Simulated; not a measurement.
# C2HAl (singlet): one geometry, many settings at a displaced geometry (v2)

Aim: run C2HAl (singlet) at one geometry under a spread of methods and options, and see what each costs and gives.

Method: the settings change from run to run; program: unnamed code, Gaussian basis.

18 further runs of the same task are left out: 8 that didn't finish, 10 set aside as unsound or not needed. Runs told in other sessions of the task aren't counted.

## (1) The geometry

The geometry is a PBE0/def2-TZVP stationary point (not a proven minimum) with its atoms shifted at random (size 0.100 Å).

4 atoms, charge 0, spin multiplicity 1.

Atoms are counted from 1 here; the program's logs count them from 0.

Bond lengths: Al1–C3 1.967 Å, C2–C3 1.210 Å, C2–H4 1.073 Å. Angles: C3–C2–H4 166.3°, Al1–C3–C2 177.5°.

## (2) MP2 on RHF/6-31G*

File in.yaml:

```yaml
crystal:
  periodic: [false, false, false]
  atoms:
    - {symbol: Al, position_ang: [0.064568, 0.023749, 2.341416]}
    - {symbol: C, position_ang: [-0.100306, 0.032123, -0.830490]}
    - {symbol: C, position_ang: [-0.023685, -0.000301, 0.377030]}
    - {symbol: H, position_ang: [0.059423, -0.055571, -1.887956]}
basis:
  gaussian: {orbitals: "6-31G*"}
magnetization: {spin_polarized: false}
correlation: {method: mp2, electrons: all}
output: {forces: true}
```

Run with:

```
> dft run in.yaml --threads 1 --pin off --events-out ev --progress --plain --max-ram 2393MiB
```

What it wrote:

```text
Functional definition: HF
  name "HF"
  cite "Fock, Z. Phys. 61, 126 (1930) doi:10.1007/BF01340294"
  parent pbe
  exchange = exact_x
  correlation = 0
485 factors; integrals over basis functions are off by at most 6.6e-4 eV
mean field evaluation 1: about -8655.2510 eV, gradient 2.4e1 eV
mean field evaluation 2: about -8655.2627 eV, gradient 2.4e1 eV
mean field evaluation 4: about -8657.0789 eV, gradient 3.0e0 eV
mean field evaluation 8: about -8657.1136 eV, gradient 1.6e-4 eV
mean field -8657.11356135 eV, -318.1430553772 hartree, gradient 1.8e-6 eV, S^2 0.000000; 0 other end points of the search recorded, 0 dependent functions left out
reference -8657.11356135 eV, -318.1430553772 hartree; 13, 13 occupied and 38, 38 virtual orbitals, 485 factors
second order -8.34228691 eV of doubles, -0.00000000 eV of singles
the calculation of the forces begins
Total energy: -8665.45584826 eV, -318.4496287665 hartree
Atom 0 at     0.064568     0.023749     2.341416 Å, force    -0.034556     0.008136    -0.063992 eV/Å
Atom 1 at    -0.100306     0.032123    -0.830490 Å, force     0.347156    -0.188112    -2.847027 eV/Å
Atom 2 at    -0.023685    -0.000301     0.377030 Å, force    -0.001121     0.029457     2.839748 eV/Å
Atom 3 at     0.059423    -0.055571    -1.887956 Å, force    -0.311480     0.150518     0.071271 eV/Å
Dipole moment:     0.027856    -0.016118    -0.228324 e Å
```

Run time: 0.69 s. Hardware: 1 thread of Arm Neoverse V1, shared host.

## (3) CCSD on RHF/cc-pVDZ

in.yaml: that of step 2 with these lines changed.

```diff
@@ -8,5 +8,6 @@
 basis:
-  gaussian: {orbitals: "6-31G*"}
+  gaussian: {orbitals: cc-pVDZ}
 magnetization: {spin_polarized: false}
-correlation: {method: mp2, electrons: all}
-output: {forces: true}
+correlation: {method: ccsd, electrons: valence, diis_vectors: 12}
+accuracy: high
+scf: {omitted_lower_state_checks: [cluster_reference]}
```

The command is unchanged.

What it wrote, shortened:

```text
Functional definition: HF
  name "HF"
  cite "Fock, Z. Phys. 61, 126 (1930) doi:10.1007/BF01340294"
  parent pbe
[...]
1011 factors; integrals over basis functions are off by at most 3.5e-9 eV
[...]
mean field -8657.67333482 eV, -318.1636266728 hartree, gradient 1.6e-8 eV, S^2 0.000000; 2 other end points of the search recorded, 0 dependent functions left out; unrestricted orbitals would lower it
7 core orbitals not correlated: weight in the atoms' cores, before any rotation towards them, 1.000 or more for the frozen orbitals, at most 0.000 for the correlated occupied ones
reference -8657.67333482 eV, -318.1636266728 hartree; 6, 6 occupied and 38, 38 virtual orbitals, 1011 factors
second order -7.89939499 eV of doubles, -0.00000000 eV of singles
cycle   1  -8.13921719 eV  change   -2.4e-1 eV  update   9.3e-2
[...]
cycle  24  -8.58678134 eV  change   6.6e-10 eV  update  6.3e-10
Total energy: -8666.26011615 eV, -318.4791850665 hartree
Checks for a lower state left out: cluster_reference
```

It took 1.6 s on 1 thread of Arm Neoverse V1, shared host.

From the report: correlation -8.5868 eV; T1 0.014; largest double amplitude 0.10.

## (4) BCCD(T) on RHF/6-31G

in.yaml: that of step 3 with these lines changed.

```diff
@@ -8,6 +8,6 @@
 basis:
-  gaussian: {orbitals: cc-pVDZ}
+  gaussian: {orbitals: 6-31G}
 magnetization: {spin_polarized: false}
-correlation: {method: ccsd, electrons: valence, diis_vectors: 12}
-accuracy: high
-scf: {omitted_lower_state_checks: [cluster_reference]}
+hamiltonian: {pseudopotentials: {relativity: scalar}}
+correlation: {method: bccd_t, electrons: outside_noble_gas}
+output: {forces: true}
```

Launched as before.

What it wrote, shortened:

```text
Functional definition: HF
  name "HF"
  cite "Fock, Z. Phys. 61, 126 (1930) doi:10.1007/BF01340294"
  parent pbe
[...]
424 factors; integrals over basis functions are off by at most 2.1e-4 eV
[...]
mean field -8667.78266435 eV, -318.5351376808 hartree, gradient 2.9e-6 eV, S^2 0.000000; 0 other end points of the search recorded, 0 dependent functions left out
7 core orbitals not correlated: weight in the atoms' cores, before any rotation towards them, 1.000 or more for the frozen orbitals, at most 0.000 for the correlated occupied ones
reference -8667.78266435 eV, -318.5351376808 hartree; 6, 6 occupied and 20, 20 virtual orbitals, 424 factors
second order -5.59458242 eV of doubles, -0.00000000 eV of singles
cycle   1  -5.73571066 eV  change   -1.4e-1 eV  update   9.1e-2
[...]
cycle  11  -6.14224506 eV  change   -2.9e-6 eV  update   2.0e-6
perturbative correction -0.23731127 eV, -0.0087210282 hartree
[...]
Total energy: -8674.16222068 eV, -318.7695820515 hartree
Relativity: scalar
Atom 0 at     0.064568     0.023749     2.341416 Å, force     0.005875     0.014676     0.738844 eV/Å
Atom 1 at    -0.100306     0.032123    -0.830490 Å, force     0.262568    -0.153641    -3.793425 eV/Å
Atom 2 at    -0.023685    -0.000301     0.377030 Å, force     0.015924     0.002943     3.262602 eV/Å
Atom 3 at     0.059423    -0.055571    -1.887956 Å, force    -0.284367     0.136021    -0.208020 eV/Å
Dipole moment:     0.031265    -0.014281    -0.158707 e Å
```

Wall time 0.93 s (1 thread of Arm Neoverse V1, shared host).

From the report: correlation -6.3796 eV; largest double amplitude 0.10.

## (5) BCCD(T) on RHF/cc-pVDZ

in.yaml: that of step 4 with these lines changed.

```diff
@@ -8,6 +8,4 @@
 basis:
-  gaussian: {orbitals: 6-31G}
+  gaussian: {orbitals: cc-pVDZ}
 magnetization: {spin_polarized: false}
-hamiltonian: {pseudopotentials: {relativity: scalar}}
-correlation: {method: bccd_t, electrons: outside_noble_gas}
-output: {forces: true}
+correlation: {method: bccd_t, electrons: valence, diis_vectors: 4}
```

Same command.

What it wrote, shortened:

```text
Functional definition: HF
  name "HF"
  cite "Fock, Z. Phys. 61, 126 (1930) doi:10.1007/BF01340294"
  parent pbe
[...]
492 factors; integrals over basis functions are off by at most 1.1e-3 eV
[...]
mean field -8657.67329431 eV, -318.1636251843 hartree, gradient 9.9e-7 eV, S^2 0.000000; 2 other end points of the search recorded, 0 dependent functions left out; unrestricted orbitals would lower it
7 core orbitals not correlated: weight in the atoms' cores, before any rotation towards them, 1.000 or more for the frozen orbitals, at most 0.000 for the correlated occupied ones
reference -8657.67329431 eV, -318.1636251843 hartree; 6, 6 occupied and 38, 38 virtual orbitals, 492 factors
second order -7.89936512 eV of doubles, -0.00000000 eV of singles
cycle   1  -8.14866654 eV  change   -2.5e-1 eV  update   9.3e-2
[...]
cycle  12  -8.56780007 eV  change   -5.2e-6 eV  update   2.3e-6
perturbative correction -0.40223035 eV, -0.0147816928 hartree
Total energy: -8666.64332474 eV, -318.4932677222 hartree
```

Wall time 0.96 s (1 thread of Arm Neoverse V1, shared host).

From the report: correlation -8.9700 eV; largest double amplitude 0.10.

## (6) CISD/cc-pVDZ

in.yaml: that of step 5 with these lines changed.

```diff
@@ -8,4 +8,5 @@
 basis:
-  gaussian: {orbitals: cc-pVDZ}
-magnetization: {spin_polarized: false}
-correlation: {method: bccd_t, electrons: valence, diis_vectors: 4}
+  gaussian: {orbitals: cc-pVDZ, point_charges: [{charge: 1.00, position_ang: [3.553, 0.753, 0.875]}]}
+correlation: {active_space: {ras: {orbitals: [6, 0, 38], electrons: 12, max_holes: 2, max_particles: 2}, fixed_orbitals: true}}
+scf: {lower_state_search: full}
+output: {forces: true}
```

The command is unchanged.

What it wrote, shortened:

```text
Functional definition: HF
  name "HF"
  cite "Fock, Z. Phys. 61, 126 (1930) doi:10.1007/BF01340294"
  parent pbe
[...]
492 factors; integrals over basis functions are off by at most 1.1e-3 eV
[...]
mean field -8657.83931122 eV, -318.1697261931 hartree, gradient 1.0e-6 eV, S^2 0.000000; 2 other end points of the search recorded, 0 dependent functions left out
reference -8657.83931122 eV, -318.1697261931 hartree; 13, 13 occupied and 38, 38 virtual orbitals, 492 factors
state -8665.48419935 eV, -318.4506706501 hartree
[...]
Total energy: -8665.48419935 eV, -318.4506706501 hartree
Atom 0 at     0.064568     0.023749     2.341416 Å, force     0.004042     0.007360     0.384904 eV/Å
Atom 1 at    -0.100306     0.032123    -0.830490 Å, force     0.660614    -0.228207    -2.307019 eV/Å
Atom 2 at    -0.023685    -0.000301     0.377030 Å, force    -0.046297     0.105140     2.230791 eV/Å
Atom 3 at     0.059423    -0.055571    -1.887956 Å, force    -0.443057     0.148282    -0.291895 eV/Å
Dipole moment:    -0.387001    -0.100895    -0.141497 e Å
```

Run time: 2.7 s. Hardware: 1 thread of Arm Neoverse V1, shared host.

From the report: 73,531 determinants.

## (7) CCSD(T) on UHF/STO-3G

File in.yaml:

```yaml
crystal:
  periodic: [false, false, false]
  atoms:
    - {symbol: Al, position_ang: [0.064568, 0.023749, 2.341416]}
    - {symbol: C, position_ang: [-0.100306, 0.032123, -0.830490]}
    - {symbol: C, position_ang: [-0.023685, -0.000301, 0.377030]}
    - {symbol: H, position_ang: [0.059423, -0.055571, -1.887956]}
basis:
  gaussian: {orbitals: STO-3G}
magnetization: {spin_polarized: true, initial_magnetization: 0}
correlation: {method: ccsd_t, electrons: valence}
accuracy: high
output: {forces: true}
```

Launched as before.

What it wrote, shortened:

```text
Functional definition: HF
  name "HF"
  cite "Fock, Z. Phys. 61, 126 (1930) doi:10.1007/BF01340294"
  parent pbe
[...]
344 factors; integrals over basis functions are off by at most 3.3e-9 eV
[...]
mean field -8551.96546806 eV, -314.2789342207 hartree, gradient 2.0e-8 eV, S^2 0.143610; 8 other end points of the search recorded, 0 dependent functions left out
determinant -8551.96546806 eV, -314.2789342207 hartree, with singles and doubles -8557.25404960 eV, -314.4732860078 hartree
determinant -8551.95214988 eV, -314.2784447868 hartree, with singles and doubles -8557.24959270 eV, -314.4731222198 hartree
determinant -8551.96546806 eV, -314.2789342207 hartree, with singles and doubles -8557.25171210 eV, -314.4732001060 hartree
determinant -8551.95214988 eV, -314.2784447868 hartree, with singles and doubles -8557.25070986 eV, -314.4731632744 hartree
7 core orbitals not correlated: weight in the atoms' cores, before any rotation towards them, 1.000 or more for the frozen orbitals, at most 0.000 for the correlated occupied ones
reference -8551.95214988 eV, -314.2784447868 hartree; 6, 6 occupied and 7, 7 virtual orbitals, 344 factors
second order -4.64979866 eV of doubles, -0.00000000 eV of singles
cycle   1  -5.29856655 eV  change   -6.6e-6 eV  update   1.6e-6
[...]
cycle  14  -5.29857305 eV  change    1.5e-9 eV  update  5.4e-10
perturbative correction -0.04455341 eV, -0.0016373076 hartree
[...]
Total energy: -8557.29527634 eV, -314.4748010625 hartree
Atom 0 at     0.064568     0.023749     2.341416 Å, force    -0.015653     0.000143     0.141748 eV/Å
Atom 1 at    -0.100306     0.032123    -0.830490 Å, force     0.508091    -0.273088    -1.172118 eV/Å
Atom 2 at    -0.023685    -0.000301     0.377030 Å, force    -0.191488     0.131027     1.811887 eV/Å
Atom 3 at     0.059423    -0.055571    -1.887956 Å, force    -0.300950     0.141918    -0.781517 eV/Å
Dipole moment:     0.043059    -0.004186     0.502615 e Å
```

Wall time 0.9 s (1 thread of Arm Neoverse V1, shared host).

From the report: ⟨S²⟩ of the determinant 0.000 (pure singlet: 0.00); correlation -5.3431 eV; T1 0.007; largest double amplitude 0.10.

## (8) BCCD on RHF/cc-pVDZ

in.yaml: that of step 7 with these lines changed.

```diff
@@ -8,6 +8,4 @@
 basis:
-  gaussian: {orbitals: STO-3G}
-magnetization: {spin_polarized: true, initial_magnetization: 0}
-correlation: {method: ccsd_t, electrons: valence}
-accuracy: high
-output: {forces: true}
+  gaussian: {orbitals: cc-pVDZ, fitting: {mean_field: def2-universal-jkfit}}
+magnetization: {spin_polarized: false}
+correlation: {method: bccd, electrons: outside_noble_gas}
```

Launched as before.

What it wrote, shortened:

```text
Functional definition: HF
  name "HF"
  cite "Fock, Z. Phys. 61, 126 (1930) doi:10.1007/BF01340294"
  parent pbe
[...]
296 factors; integrals over basis functions are off by at most 2.0e-1 eV
[...]
mean field -8657.67269328 eV, -318.1636030966 hartree, gradient 9.7e-7 eV, S^2 0.000000; 2 other end points of the search recorded, 0 dependent functions left out; unrestricted orbitals would lower it
7 core orbitals not correlated: weight in the atoms' cores, before any rotation towards them, 1.000 or more for the frozen orbitals, at most 0.000 for the correlated occupied ones
reference -8657.67269328 eV, -318.1636030966 hartree; 6, 6 occupied and 38, 38 virtual orbitals, 296 factors
second order -7.89883107 eV of doubles, -0.00000000 eV of singles
cycle   1  -8.14993222 eV  change   -2.5e-1 eV  update   9.3e-2
[...]
cycle  10  -8.56939627 eV  change   -3.1e-6 eV  update   6.3e-6
Total energy: -8666.24208955 eV, -318.4785226012 hartree
```

Wall time 0.6 s (1 thread of Arm Neoverse V1, shared host).

From the report: correlation -8.5694 eV; largest double amplitude 0.10.

## (9) CCSDT/STO-3G

File in.yaml:

```yaml
crystal:
  periodic: [false, false, false]
  atoms:
    - {symbol: Al, position_ang: [0.064568, 0.023749, 2.341416]}
    - {symbol: C, position_ang: [-0.100306, 0.032123, -0.830490]}
    - {symbol: C, position_ang: [-0.023685, -0.000301, 0.377030]}
    - {symbol: H, position_ang: [0.059423, -0.055571, -1.887956]}
basis:
  gaussian: {orbitals: STO-3G}
magnetization: {spin_polarized: true, initial_magnetization: 0}
hamiltonian: {xc: {name: r2SCAN}}
correlation: {method: ccsdt, electrons: outside_noble_gas}
scf: {omitted_lower_state_checks: [cluster_reference]}
output: {forces: true}
```

Launched as before.

What it wrote, shortened:

```text
Functional definition: r2SCAN
  name "r2SCAN"
  cite "Furness, Kaplan, Ning, Perdew & Sun, J. Phys. Chem. Lett. 11, 8208 (2020) doi:10.1021/acs.jpclett.0c02405"
  cite "Furness, Kaplan, Ning, Perdew & Sun, J. Phys. Chem. Lett. 11, 9248 (2020) doi:10.1021/acs.jpclett.0c03077"
  parent r2scan
[...]
335 factors; integrals over basis functions are off by at most 4.4e-8 eV
[...]
mean field -8576.07340304 eV, -315.1648844903 hartree, gradient 7.3e-7 eV, S^2 0.000000; 0 other end points of the search recorded, 0 dependent functions left out
7 core orbitals not correlated: weight in the atoms' cores, before any rotation towards them, 0.999 or more for the frozen orbitals, at most 0.000 for the correlated occupied ones
reference -8551.74384956 eV, -314.2707898910 hartree; 6, 6 occupied and 7, 7 virtual orbitals, 335 factors
second order -4.72770204 eV of doubles, -0.10105373 eV of singles
cycle   1  -4.97916683 eV  change   -1.5e-1 eV  update   8.1e-2
[...]
cycle  15  -5.48388862 eV  change   -7.5e-7 eV  update   2.2e-7
[...]
Total energy: -8557.22773818 eV, -314.4723190808 hartree
Atom 0 at     0.064568     0.023749     2.341416 Å, force    -0.015694     0.000182     0.140423 eV/Å
Atom 1 at    -0.100306     0.032123    -0.830490 Å, force     0.505928    -0.271874    -1.166571 eV/Å
Atom 2 at    -0.023685    -0.000301     0.377030 Å, force    -0.190706     0.130497     1.809410 eV/Å
Atom 3 at     0.059423    -0.055571    -1.887956 Å, force    -0.299528     0.141195    -0.783261 eV/Å
Dipole moment:     0.043207    -0.004220     0.505399 e Å
Checks for a lower state left out: cluster_reference
```

It took 5 s on 1 thread of Arm Neoverse V1, shared host.

From the report: ⟨S²⟩ of the determinant 0.000 (pure singlet: 0.00); correlation -5.4839 eV; T1 0.016; largest double amplitude 0.10. The orbitals are Kohn-Sham ones, so correlation energy and T1 don't compare with those on Hartree-Fock orbitals.

## (10) HF/cc-pVDZ

File in.yaml:

```yaml
crystal:
  periodic: [false, false, false]
  atoms:
    - {symbol: Al, position_ang: [0.064568, 0.023749, 2.341416]}
    - {symbol: C, position_ang: [-0.100306, 0.032123, -0.830490]}
    - {symbol: C, position_ang: [-0.023685, -0.000301, 0.377030]}
    - {symbol: H, position_ang: [0.059423, -0.055571, -1.887956]}
basis:
  gaussian: {orbitals: cc-pVDZ}
magnetization: {spin_polarized: true, initial_magnetization: 0}
hamiltonian: {xc: hf, pseudopotentials: {relativity: none}}
output: {forces: true, orbitals: {seedname: orbitals}}
```

Same command.

What it wrote, shortened:

```text
Functional definition: HF
  name "HF"
  cite "Fock, Z. Phys. 61, 126 (1930) doi:10.1007/BF01340294"
  parent pbe
[...]
492 factors; integrals over basis functions are off by at most 1.1e-3 eV
[...]
mean field -8657.67345840 eV, -318.1636312145 hartree, gradient 1.5e-8 eV, S^2 0.018411; 3 other end points of the search recorded, 0 dependent functions left out
[...]
reference -8657.67345840 eV, -318.1636312145 hartree; 13, 13 occupied and 38, 38 virtual orbitals, 492 factors
Total energy: -8657.67345840 eV, -318.1636312145 hartree
Atom 0 at     0.064568     0.023749     2.341416 Å, force    -0.004239     0.006671     0.357539 eV/Å
Atom 1 at    -0.100306     0.032123    -0.830490 Å, force     0.801510    -0.412337    -0.206866 eV/Å
Atom 2 at    -0.023685    -0.000301     0.377030 Å, force    -0.339225     0.176806    -0.317923 eV/Å
Atom 3 at     0.059423    -0.055571    -1.887956 Å, force    -0.458047     0.228859     0.167249 eV/Å
Dipole moment:     0.033013    -0.017506    -0.201178 e Å
```

It took 2.4 s on 1 thread of Arm Neoverse V1, shared host.

From the report: ⟨S²⟩ of the determinant 0.018 (pure singlet: 0.00).

## (11) All runs side by side

Where basis and cores are those of an earlier RCCSDT(Q)/cc-pVDZ run (-8666.6940 eV), and the records show the same count of frozen orbitals and kind of state, the miss against it is given; a blank cell means that this couldn't be shown.

```
                                level         correlated  functions  energy (eV)  from RCCSDT(Q) (meV)    time
                    MP2 on RHF/6-31G*                all         51   -8665.4558                        0.69 s
                  CCSD on RHF/cc-pVDZ            valence         51   -8666.2601                 433.9   1.6 s
BCCD(T) on RHF/6-31G (relativity set)  outside noble gas         33   -8674.1622                        0.93 s
               BCCD(T) on RHF/cc-pVDZ            valence         51   -8666.6433                  50.7  0.96 s
 CISD/cc-pVDZ (beside a point charge)  outside noble gas         51   -8665.4842                         2.7 s
                CCSD(T) on UHF/STO-3G            valence         20   -8557.2953                         0.9 s
                  BCCD on RHF/cc-pVDZ  outside noble gas         51   -8666.2421                 451.9   0.6 s
    CCSDT/STO-3G (on r2SCAN orbitals)  outside noble gas         20   -8557.2277                           5 s
                           HF/cc-pVDZ                            51   -8657.6735                         2.4 s
```

## (12) Summary of results

| quantity | value |
| --- | --- |
| runs | 9 |
| quickest | BCCD on RHF/cc-pVDZ, 0.6 s |
| slowest | CCSDT/STO-3G (on r2SCAN orbitals), 5 s |

What this shows: Total energies in different bases, with other cores or another treatment of relativity can't be set against each other. CCSDT/STO-3G (on r2SCAN orbitals) took 8 times as long as BCCD on RHF/cc-pVDZ; the jobs differ in more than the method. Among the correlated runs with a miss given, it spans +51 to +452 meV.
